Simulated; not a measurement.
We consider fcc Al, described by r²SCAN (plane waves, PAW).

Run with plane-wave cutoff 600 eV, 28×28×28 k mesh, Fermi–Dirac smearing of the program's default width, scalar-relativistic PAW data made under PBE.

Computed at the level's own relaxed cell.

Elastic tensor (GPa, Voigt notation, ions relaxed):

```
  131.7    73.3    73.3     0.0     0.0     0.0
   73.3   131.7    73.3     0.0     0.0     0.0
   73.3    73.3   131.7     0.0     0.0     0.0
    0.0     0.0     0.0    40.4     0.0     0.0
    0.0     0.0     0.0     0.0    40.4     0.0
    0.0     0.0     0.0     0.0     0.0    40.4
```

Worked from these constants: the tetragonal shear constant is C′ = (C11 − C12)/2 = 29.2 GPa against C44 = 40.4 GPa, so the tetragonal shear is the softer. The Zener ratio C44/C′ is 1.38 (1 for an isotropic solid), and the Cauchy pressure C12 − C44 is 32.9 GPa. With C11 + 2C12 = 278.3 GPa all three Born conditions hold; they don't test modes at the zone boundary.

Measured, for comparison: elastic constant C11 114 GPa, elastic constant C12 61.9 GPa, elastic constant C44 31.6 GPa (0 K, low-temperature values given for 0 K; zero-point effects included; as tabulated in Li et al. (2021), arXiv:2102.01972). Computed less measured: elastic constant C11 +16 %, elastic constant C12 +18 %, elastic constant C44 +28 %.

Computed values are for the static lattice.
